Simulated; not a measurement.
**LiTaO3 (R3c, No. 161)**

Computed with r²SCAN (PAW).

Run with plane-wave cutoff 560 eV, 8×8×8 k mesh, Fermi–Dirac smearing 0.01 eV, scalar-relativistic PAW data made under PBE.

Cell: relaxed at this level.

```json
{
 "band_gap": "4.37 eV (on the SCF k mesh)",
 "lattice_parameter_a": "5.136 Å",
 "lattice_parameter_c": "13.795 Å"
}
```

Measured, for comparison: band gap 3.93 eV (temperature not stated, no zero-point or thermal correction, experimental column, as cited; as tabulated in Simsek et al. (2012), arXiv:1204.4024).

Spin–orbit coupling is not included.

Static lattice: no zero-point or thermal effects.
